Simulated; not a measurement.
**Question.** CdSe (zinc blende, space group No. 216) is relaxed with r²SCAN (plane waves, PAW). What lattice parameters of the conventional cell result?

**Answer.** a = 6.133 Å.

**Question.** Is it a metal or does it have a gap at this level?

**Answer.** A gap of 1.04 eV, direct.

Measured, for comparison: gap (eV) 1.77 [0 K or low temperature; as given in arXiv:1206.3780] against 1.04; a (Å) 6.077 [room temperature; as given in arXiv:1206.3780] against 6.133. The calculation is for a static lattice.

Space group F-43m (zinc blende). The cell was relaxed with r²SCAN under the symmetry of its start; phonons on a q-mesh show no instability. Scalar-relativistic: spin–orbit coupling is off unless named, which matters more the heavier the elements.

Potentials: the later of the program's two PAW sets.
